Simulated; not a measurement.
**CH2Li (doublet): from Hartree-Fock to the top rungs at distance C1–H3 = 2.931 Å, 6-31G**

Aim: climb from Hartree-Fock through coupled cluster and multireference methods for CH2Li (doublet) at one geometry and basis, and see what each rung misses.

Program: an electronic-structure code, Gaussian basis. Level of theory: 6-31G, core rule «outside noble gas», up to 2 orbitals frozen. These are calculated values, not measurements.

Plan: UHF; CCSD(T) on ROHF; CCSD(T) on UHF; BCCD(T) on ROHF; CISD; CCSDT(Q) on ROHF; CCSDT(Q) on UHF; CCSDTQ on ROHF; CASSCF and MRCISD+Q, 3 electrons in 3 orbitals; CASSCF and NEVPT2, 3 electrons in 3 orbitals; Full CI.

40 further runs of the same task are left out: 22 for a known fault of the program, 17 that didn't finish, 1 set aside as unsound or not needed.

### Step 1. The system

The geometry derives from a PBE0/def2-TZVP stationary point (not a proven minimum). One bond is set to the value named and the two fragments are kept rigid.

4 atoms, charge 0, spin multiplicity 2.

Atoms are counted from 1 here; the program's logs count them from 0.

Bond lengths: C1–Li2 1.909 Å, C1–H4 1.100 Å. Angles: Li2–C1–H4 127.2°.

In the tables R marks a restricted open-shell determinant and U an unrestricted one; 'pair' is the active space of 3 electrons in 3 orbitals; energies count from the table's Hartree-Fock row.

### Step 2. UHF

File in.yaml:

```yaml
crystal:
  periodic: [false, false, false]
  atoms:
    - {symbol: C, position_ang: [0.000000, -0.070110, 0.514793]}
    - {symbol: Li, position_ang: [0.000000, -0.070110, -1.394222]}
    - {symbol: H, position_ang: [0.000000, 2.264502, 2.286896]}
    - {symbol: H, position_ang: [0.000000, -0.946270, 1.179848]}
basis:
  gaussian: {orbitals: 6-31G}
magnetization: {spin_polarized: true, initial_magnetization: 1}
hamiltonian: {xc: hf}
output: {orbitals: {seedname: orbitals}}
```

Started as:

```sh
$ dft run in.yaml --threads 1 --pin off --events-out ev --progress --plain --max-ram 2393MiB
```

Log:

```text
Functional definition: HF
  name "HF"
  cite "Fock, Z. Phys. 61, 126 (1930) doi:10.1007/BF01340294"
  parent pbe
  exchange = exact_x
  correlation = 0
317 factors; integrals over basis functions are off by at most 2.8e-4 eV
mean field evaluation 1: about -1255.2760 eV, gradient 8.4e0 eV
mean field evaluation 2: about -1255.2903 eV, gradient 8.5e0 eV
mean field evaluation 4: about -1256.3510 eV, gradient 3.5e0 eV
mean field evaluation 8: about -1255.9997 eV, gradient 3.0e-1 eV
mean field evaluation 16: about -1259.0349 eV, gradient 1.9e-4 eV
mean field evaluation 32: about -1255.9094 eV, gradient 6.2e0 eV
mean field evaluation 64: about -1256.0582 eV, gradient 4.5e0 eV
mean field evaluation 96: about -1256.0958 eV, gradient 2.9e0 eV
mean field evaluation 128: about -1255.9929 eV, gradient 9.4e-1 eV
mean field evaluation 160: about -1257.0515 eV, gradient 8.5e-3 eV
mean field -1259.03494625 eV, -46.2686808702 hartree, gradient 1.6e-5 eV, S^2 1.742554; 7 other end points of the search recorded, 0 dependent functions left out
reference -1259.03494625 eV, -46.2686808702 hartree; 6, 5 occupied and 16, 17 virtual orbitals, 317 factors
Total energy: -1259.03494625 eV, -46.2686808702 hartree
```

It took 0.27 s on 1 thread of Arm Neoverse V1, shared host.

From the report: ⟨S²⟩ of the determinant 1.743 (pure doublet: 0.75). The determinant is far from a pure spin state, so its energy mixes those of several spin states (harmless only where they are near-degenerate, as at dissociation).

### Step 3. CCSD(T) on ROHF

in.yaml: that of step 2 with these lines changed.

```diff
@@ -9,4 +9,3 @@
   gaussian: {orbitals: 6-31G}
-magnetization: {spin_polarized: true, initial_magnetization: 1}
-hamiltonian: {xc: hf}
-output: {orbitals: {seedname: orbitals}}
+magnetization: {spin_polarized: false, initial_magnetization: 1}
+correlation: {method: ccsd_t, electrons: outside_noble_gas}
```

Same command.

Log, shortened:

```text
Functional definition: HF
  name "HF"
  cite "Fock, Z. Phys. 61, 126 (1930) doi:10.1007/BF01340294"
  parent pbe
[...]
317 factors; integrals over basis functions are off by at most 2.8e-4 eV
[...]
mean field -1257.04202101 eV, -46.1954422186 hartree, gradient 2.0e-6 eV, S^2 0.750000; 9 other end points of the search recorded, 0 dependent functions left out
[...]
determinant -1257.04202101 eV, -46.1954422186 hartree, with singles and doubles -1259.50190249 eV, -46.2858411956 hartree
determinant -1256.61674338 eV, -46.1798135538 hartree, with singles and doubles -1259.10817422 eV, -46.2713719482 hartree
determinant -1255.96336638 eV, -46.1558023921 hartree, with singles and doubles -1260.47014946 eV, -46.3214236152 hartree
[...]
determinant -1254.92150693 eV, -46.1175147634 hartree, with singles and doubles -1260.49994753 eV, -46.3225186742 hartree
determinant -1254.92150693 eV, -46.1175147634 hartree, with singles and doubles -1260.91462093 eV, -46.3377576407 hartree
determinant -1255.96336638 eV, -46.1558023921 hartree, with singles and doubles -1260.90357845 eV, -46.3373518367 hartree
unrestricted determinant -1259.03494625 eV, -46.2686808702 hartree, S^2 1.7426
2 core orbitals not correlated: weight in the atoms' cores, before any rotation towards them, 1.000 or more for the frozen orbitals, at most 0.000 for the correlated occupied ones
reference -1255.96336638 eV, -46.1558023921 hartree; 4, 3 occupied and 16, 17 virtual orbitals, 317 factors
second order -2.79726993 eV of doubles, -0.02790813 eV of singles
cycle   1  -4.94021615 eV  change   -4.1e-6 eV  update   4.1e-6
perturbative correction -0.17463027 eV, -0.0064175441 hartree
Total energy: -1261.07821280 eV, -46.3437695309 hartree
```

Wall time 1.2 s (1 thread of Arm Neoverse V1, shared host).

From the report: correlation -5.1148 eV; T1 0.272; largest double amplitude 0.17.

### Step 4. CCSD(T) on UHF

in.yaml: that of step 3 with these lines changed.

```diff
@@ -9,3 +9,3 @@
   gaussian: {orbitals: 6-31G}
-magnetization: {spin_polarized: false, initial_magnetization: 1}
+magnetization: {spin_polarized: true, initial_magnetization: 1}
 correlation: {method: ccsd_t, electrons: outside_noble_gas}
```

The command is unchanged.

Log, shortened:

```text
Functional definition: HF
  name "HF"
  cite "Fock, Z. Phys. 61, 126 (1930) doi:10.1007/BF01340294"
  parent pbe
[...]
317 factors; integrals over basis functions are off by at most 2.8e-4 eV
[...]
mean field -1259.03494625 eV, -46.2686808702 hartree, gradient 3.5e-6 eV, S^2 1.742554; 17 other end points of the search recorded, 0 dependent functions left out
determinant -1259.03494625 eV, -46.2686808702 hartree, with singles and doubles -1260.97104484 eV, -46.3398311809 hartree
determinant -1258.22487974 eV, -46.2389114751 hartree, with singles and doubles -1260.50049146 eV, -46.3225386631 hartree
determinant -1258.10181945 eV, -46.2343890929 hartree, with singles and doubles -1260.35350567 eV, -46.3171370350 hartree
determinant -1257.05153826 eV, -46.1957919710 hartree, with singles and doubles -1259.51091858 eV, -46.2861725305 hartree
[...]
determinant -1255.53941319 eV, -46.1402223997 hartree, with singles and doubles -1257.46245578 eV, -46.2108929113 hartree
determinant -1259.03494625 eV, -46.2686808702 hartree, with singles and doubles -1260.98234838 eV, -46.3402465785 hartree
determinant -1258.22487974 eV, -46.2389114751 hartree, with singles and doubles -1260.69097197 eV, -46.3295386928 hartree
determinant -1256.00219555 eV, -46.1572293377 hartree, with singles and doubles -1260.40312405 eV, -46.3189604771 hartree
2 core orbitals not correlated: weight in the atoms' cores, before any rotation towards them, 1.000 or more for the frozen orbitals, at most 0.000 for the correlated occupied ones
reference -1259.03494625 eV, -46.2686808702 hartree; 4, 3 occupied and 16, 17 virtual orbitals, 317 factors
second order -1.53268802 eV of doubles, -0.00000000 eV of singles
cycle   1  -1.94739920 eV  change    2.9e-6 eV  update   6.9e-6
[...]
cycle   7  -1.94738443 eV  change    1.5e-6 eV  update   2.1e-6
perturbative correction -0.04022335 eV, -0.0014781808 hartree
Total energy: -1261.02255403 eV, -46.3417241089 hartree
```

Run time: 1.5 s. Hardware: 1 thread of Arm Neoverse V1, shared host.

From the report: ⟨S²⟩ of the determinant 1.743 (pure doublet: 0.75); correlation -1.9876 eV; T1 0.026; largest double amplitude 0.05. The determinant is far from a pure spin state, so its energy mixes those of several spin states (harmless only where they are near-degenerate, as at dissociation).

### Step 5. BCCD(T) on ROHF

in.yaml: that of step 4 with these lines changed.

```diff
@@ -9,3 +9,3 @@
   gaussian: {orbitals: 6-31G}
-magnetization: {spin_polarized: true, initial_magnetization: 1}
-correlation: {method: ccsd_t, electrons: outside_noble_gas}
+magnetization: {spin_polarized: false, initial_magnetization: 1}
+correlation: {method: bccd_t, electrons: outside_noble_gas}
```

Same command.

Log, shortened:

```text
Functional definition: HF
  name "HF"
  cite "Fock, Z. Phys. 61, 126 (1930) doi:10.1007/BF01340294"
  parent pbe
[...]
317 factors; integrals over basis functions are off by at most 2.8e-4 eV
[...]
mean field -1257.04202101 eV, -46.1954422186 hartree, gradient 2.0e-6 eV, S^2 0.750000; 9 other end points of the search recorded, 0 dependent functions left out
[...]
determinant -1257.04202101 eV, -46.1954422186 hartree, with singles and doubles -1259.50190249 eV, -46.2858411956 hartree
determinant -1256.61674338 eV, -46.1798135538 hartree, with singles and doubles -1259.10817422 eV, -46.2713719482 hartree
determinant -1255.96336638 eV, -46.1558023921 hartree, with singles and doubles -1260.47014946 eV, -46.3214236152 hartree
[...]
determinant -1254.92150693 eV, -46.1175147634 hartree, with singles and doubles -1260.49994753 eV, -46.3225186742 hartree
determinant -1254.92150693 eV, -46.1175147634 hartree, with singles and doubles -1260.91462093 eV, -46.3377576407 hartree
determinant -1255.96336638 eV, -46.1558023921 hartree, with singles and doubles -1260.90357845 eV, -46.3373518367 hartree
unrestricted determinant -1259.03494625 eV, -46.2686808702 hartree, S^2 1.7426
2 core orbitals not correlated: weight in the atoms' cores, before any rotation towards them, 1.000 or more for the frozen orbitals, at most 0.000 for the correlated occupied ones
reference -1255.96336638 eV, -46.1558023921 hartree; 4, 3 occupied and 16, 17 virtual orbitals, 317 factors
second order -2.79726993 eV of doubles, -0.02790813 eV of singles
cycle   1  -4.87245170 eV  change    6.8e-2 eV  update   1.9e-1
[...]
cycle  27  -5.00892992 eV  change    1.7e-6 eV  update   3.5e-6
perturbative correction -0.04822514 eV, -0.0017722413 hartree
Total energy: -1261.02052145 eV, -46.3416494127 hartree
```

It took 1.3 s on 1 thread of Arm Neoverse V1, shared host.

From the report: correlation -5.0572 eV; largest double amplitude 0.05.

### Step 6. CISD

in.yaml: that of step 5 with these lines changed.

```diff
@@ -10,2 +10,2 @@
 magnetization: {spin_polarized: false, initial_magnetization: 1}
-correlation: {method: bccd_t, electrons: outside_noble_gas}
+correlation: {active_space: {ras: {orbitals: [3, 1, 16], electrons: 7, max_holes: 2, max_particles: 2}, fixed_orbitals: true}}
```

Same command.

Log:

```text
Functional definition: HF
  name "HF"
  cite "Fock, Z. Phys. 61, 126 (1930) doi:10.1007/BF01340294"
  parent pbe
  exchange = exact_x
  correlation = 0
317 factors; integrals over basis functions are off by at most 2.8e-4 eV
mean field evaluation 1: about -1255.2339 eV, gradient 1.1e1 eV
mean field evaluation 2: about -1255.2484 eV, gradient 1.1e1 eV
mean field evaluation 4: about -1255.9057 eV, gradient 2.6e0 eV
mean field evaluation 8: about -1255.9634 eV, gradient 1.9e-3 eV
mean field evaluation 16: about -1254.7538 eV, gradient 5.2e0 eV
mean field evaluation 32: about -1257.0420 eV, gradient 1.4e-5 eV
mean field evaluation 64: about -1256.2541 eV, gradient 5.2e0 eV
mean field evaluation 96: about -1256.6505 eV, gradient 3.5e-1 eV
mean field evaluation 128: about -1256.6167 eV, gradient 8.0e-6 eV
mean field -1257.04202101 eV, -46.1954422186 hartree, gradient 2.0e-6 eV, S^2 0.750000; 9 other end points of the search recorded, 0 dependent functions left out
reference -1257.04202101 eV, -46.1954422186 hartree; 6, 5 occupied and 16, 17 virtual orbitals, 317 factors
state -1259.72025343 eV, -46.2938654446 hartree
Total energy: -1259.72025343 eV, -46.2938654446 hartree
```

Run time: 0.51 s. Hardware: 1 thread of Arm Neoverse V1, shared host.

From the report: 2,392 determinants.

### Step 7. CCSDT(Q) on ROHF

in.yaml: that of step 6 with these lines changed.

```diff
@@ -10,2 +10,2 @@
 magnetization: {spin_polarized: false, initial_magnetization: 1}
-correlation: {active_space: {ras: {orbitals: [3, 1, 16], electrons: 7, max_holes: 2, max_particles: 2}, fixed_orbitals: true}}
+correlation: {method: ccsdt_q, electrons: outside_noble_gas}
```

Launched as before.

Log, shortened:

```text
Functional definition: HF
  name "HF"
  cite "Fock, Z. Phys. 61, 126 (1930) doi:10.1007/BF01340294"
  parent pbe
[...]
494 factors; integrals over basis functions are off by at most 2.0e-7 eV
[...]
mean field -1257.04208577 eV, -46.1954445983 hartree, gradient 2.0e-6 eV, S^2 0.750000; 9 other end points of the search recorded, 0 dependent functions left out
[...]
determinant -1257.04208577 eV, -46.1954445983 hartree, with singles and doubles -1259.50196905 eV, -46.2858436415 hartree
determinant -1256.61678644 eV, -46.1798151361 hartree, with singles and doubles -1259.10822110 eV, -46.2713736711 hartree
determinant -1255.96333564 eV, -46.1558012622 hartree, with singles and doubles -1260.47014236 eV, -46.3214233544 hartree
[...]
determinant -1254.92148906 eV, -46.1175141067 hartree, with singles and doubles -1260.49994290 eV, -46.3225185042 hartree
determinant -1254.92148906 eV, -46.1175141067 hartree, with singles and doubles -1260.91464415 eV, -46.3377584939 hartree
determinant -1255.96333564 eV, -46.1558012622 hartree, with singles and doubles -1260.90361019 eV, -46.3373530035 hartree
unrestricted determinant -1259.03496616 eV, -46.2686816017 hartree, S^2 1.7426
2 core orbitals not correlated: weight in the atoms' cores, before any rotation towards them, 1.000 or more for the frozen orbitals, at most 0.000 for the correlated occupied ones
reference -1255.96333564 eV, -46.1558012622 hartree; 4, 3 occupied and 16, 17 virtual orbitals, 494 factors
second order -2.79735431 eV of doubles, -0.02790733 eV of singles
cycle   1  -3.29260350 eV  change   -4.6e-1 eV  update   2.5e-1
[...]
cycle  10  -5.10671440 eV  change    1.4e-7 eV  update   8.5e-8
perturbative correction -0.00543024 eV, -0.0001995578 hartree
Total energy: -1261.07548029 eV, -46.3436691128 hartree
```

It took 8.5 s on 1 thread of Arm Neoverse V1, shared host.

From the report: correlation -5.1121 eV; T1 0.161; largest double amplitude 0.34.

### Step 8. CCSDT(Q) on UHF

in.yaml: that of step 7 with these lines changed.

```diff
@@ -9,3 +9,3 @@
   gaussian: {orbitals: 6-31G}
-magnetization: {spin_polarized: false, initial_magnetization: 1}
+magnetization: {spin_polarized: true, initial_magnetization: 1}
 correlation: {method: ccsdt_q, electrons: outside_noble_gas}
```

Launched as before.

Log, shortened:

```text
Functional definition: HF
  name "HF"
  cite "Fock, Z. Phys. 61, 126 (1930) doi:10.1007/BF01340294"
  parent pbe
[...]
494 factors; integrals over basis functions are off by at most 2.0e-7 eV
[...]
mean field -1259.03496616 eV, -46.2686816017 hartree, gradient 3.5e-6 eV, S^2 1.742555; 17 other end points of the search recorded, 0 dependent functions left out
determinant -1259.03496616 eV, -46.2686816017 hartree, with singles and doubles -1260.97106430 eV, -46.3398318960 hartree
determinant -1258.22493241 eV, -46.2389134107 hartree, with singles and doubles -1260.50053117 eV, -46.3225401225 hartree
determinant -1258.10188443 eV, -46.2343914805 hartree, with singles and doubles -1260.35356750 eV, -46.3171393072 hartree
determinant -1257.05160191 eV, -46.1957943100 hartree, with singles and doubles -1259.51098302 eV, -46.2861748989 hartree
[...]
determinant -1255.53945485 eV, -46.1402239306 hartree, with singles and doubles -1257.46250131 eV, -46.2108945843 hartree
determinant -1259.03496616 eV, -46.2686816017 hartree, with singles and doubles -1260.98235793 eV, -46.3402469293 hartree
determinant -1258.22493241 eV, -46.2389134107 hartree, with singles and doubles -1260.69098468 eV, -46.3295391600 hartree
determinant -1256.00216553 eV, -46.1572282342 hartree, with singles and doubles -1260.40312382 eV, -46.3189604684 hartree
2 core orbitals not correlated: weight in the atoms' cores, before any rotation towards them, 1.000 or more for the frozen orbitals, at most 0.000 for the correlated occupied ones
reference -1259.03496616 eV, -46.2686816017 hartree; 4, 3 occupied and 16, 17 virtual orbitals, 494 factors
second order -1.53270296 eV of doubles, -0.00000000 eV of singles
cycle   1  -1.78283687 eV  change   -2.5e-1 eV  update   5.4e-2
[...]
cycle  82  -2.03197056 eV  change   -1.6e-7 eV  update   1.1e-7
perturbative correction -0.00925851 eV, -0.0003402441 hartree
Total energy: -1261.07619523 eV, -46.3436953865 hartree
```

Wall time 5.5 s (1 thread of Arm Neoverse V1, shared host).

From the report: ⟨S²⟩ of the determinant 1.743 (pure doublet: 0.75); correlation -2.0412 eV; T1 0.042; largest double amplitude 0.19. The determinant is far from a pure spin state, so its energy mixes those of several spin states (harmless only where they are near-degenerate, as at dissociation).

### Step 9. CCSDTQ on ROHF

in.yaml: that of step 8 with these lines changed.

```diff
@@ -9,3 +9,3 @@
   gaussian: {orbitals: 6-31G}
-magnetization: {spin_polarized: true, initial_magnetization: 1}
-correlation: {method: ccsdt_q, electrons: outside_noble_gas}
+magnetization: {spin_polarized: false, initial_magnetization: 1}
+correlation: {method: ccsdtq, electrons: outside_noble_gas}
```

Launched as before.

Log, shortened:

```text
Functional definition: HF
  name "HF"
  cite "Fock, Z. Phys. 61, 126 (1930) doi:10.1007/BF01340294"
  parent pbe
[...]
494 factors; integrals over basis functions are off by at most 2.0e-7 eV
[...]
mean field -1257.04208577 eV, -46.1954445983 hartree, gradient 2.0e-6 eV, S^2 0.750000; 9 other end points of the search recorded, 0 dependent functions left out
[...]
determinant -1257.04208577 eV, -46.1954445983 hartree, with singles and doubles -1259.50196905 eV, -46.2858436415 hartree
determinant -1256.61678644 eV, -46.1798151361 hartree, with singles and doubles -1259.10822110 eV, -46.2713736711 hartree
determinant -1255.96333564 eV, -46.1558012622 hartree, with singles and doubles -1260.47014236 eV, -46.3214233544 hartree
[...]
determinant -1254.92148906 eV, -46.1175141067 hartree, with singles and doubles -1260.49994290 eV, -46.3225185042 hartree
determinant -1254.92148906 eV, -46.1175141067 hartree, with singles and doubles -1260.91464415 eV, -46.3377584939 hartree
determinant -1255.96333564 eV, -46.1558012622 hartree, with singles and doubles -1260.90361019 eV, -46.3373530035 hartree
unrestricted determinant -1259.03496616 eV, -46.2686816017 hartree, S^2 1.7426
2 core orbitals not correlated: weight in the atoms' cores, before any rotation towards them, 1.000 or more for the frozen orbitals, at most 0.000 for the correlated occupied ones
reference -1255.96333564 eV, -46.1558012622 hartree; 4, 3 occupied and 16, 17 virtual orbitals, 494 factors
second order -2.79735431 eV of doubles, -0.02790733 eV of singles
cycle   1  -3.29260350 eV  change   -4.6e-1 eV  update   2.5e-1
[...]
cycle  42  -5.11295833 eV  change    4.1e-8 eV  update   8.6e-7
Total energy: -1261.07629396 eV, -46.3436990150 hartree
```

It took 37 s on 1 thread of Arm Neoverse V1, shared host.

From the report: correlation -5.1130 eV; T1 0.159; largest double amplitude 0.34.

### Step 10. CASSCF and MRCISD+Q, 3 electrons in 3 orbitals

in.yaml: that of step 9 with these lines changed.

```diff
@@ -10,2 +10,2 @@
 magnetization: {spin_polarized: false, initial_magnetization: 1}
-correlation: {method: ccsdtq, electrons: outside_noble_gas}
+correlation: {method: fic_mrcisd_q, electrons: outside_noble_gas, active_space: {window: {electrons: 3, orbitals: 3}}}
```

Same command.

Log, shortened:

```text
Functional definition: HF
  name "HF"
  cite "Fock, Z. Phys. 61, 126 (1930) doi:10.1007/BF01340294"
  parent pbe
[...]
317 factors; integrals over basis functions are off by at most 2.8e-4 eV
[...]
mean field -1257.04202101 eV, -46.1954422186 hartree, gradient 2.0e-6 eV, S^2 0.750000; 9 other end points of the search recorded, 0 dependent functions left out
reference -1257.04202101 eV, -46.1954422186 hartree; 6, 5 occupied and 16, 17 virtual orbitals, 317 factors
state -1258.97900889 eV, -46.2666252101 hartree
contracted CI cycle   1: correlation 0.00000000 eV, 0.0000000000 hartree, residual 1.02e1 eV
contracted CI cycle   2: correlation -1.90082172 eV, -0.0698539098 hartree, residual 1.55e0 eV
contracted CI cycle   3: correlation -1.97542492 eV, -0.0725955268 hartree, residual 5.26e-1 eV
contracted CI cycle   4: correlation -1.98391405 eV, -0.0729074966 hartree, residual 1.87e-1 eV
[...]
contracted CI cycle   9: correlation -2.00439653 eV, -0.0736602140 hartree, residual 7.29e-2 eV
contracted CI cycle  10: correlation -2.00459615 eV, -0.0736675497 hartree, residual 4.31e-2 eV
contracted CI cycle  11: correlation -2.00465496 eV, -0.0736697110 hartree, residual 2.40e-2 eV
contracted CI cycle  12: correlation -2.00467095 eV, -0.0736702987 hartree, residual 1.15e-2 eV
contracted CI cycle  13: correlation -2.00467509 eV, -0.0736704506 hartree, residual 5.50e-3 eV
contracted CI cycle  14: correlation -2.00467613 eV, -0.0736704888 hartree, residual 2.60e-3 eV
contracted CI cycle  15: correlation -2.00467635 eV, -0.0736704971 hartree, residual 1.19e-3 eV
state -1257.46929586 eV, -46.2111442794 hartree; corrected -1259.61102800 eV, -46.2898514841 hartree
state -1258.97900889 eV, -46.2666252101 hartree; corrected -1261.06919587 eV, -46.3434381647 hartree
[...]
the orbitals are reached from a further start. From the first start the search ends at -1257.48666491 eV, -46.2117825803 hartree
Total energy: -1261.06919587 eV, -46.3434381647 hartree
```

Run time: 1.1 s. Hardware: 1 thread of Arm Neoverse V1, shared host.

From the report: 5 determinants; active occupations 1.27, 1.00, 0.73.

[end of part 1 of 2]
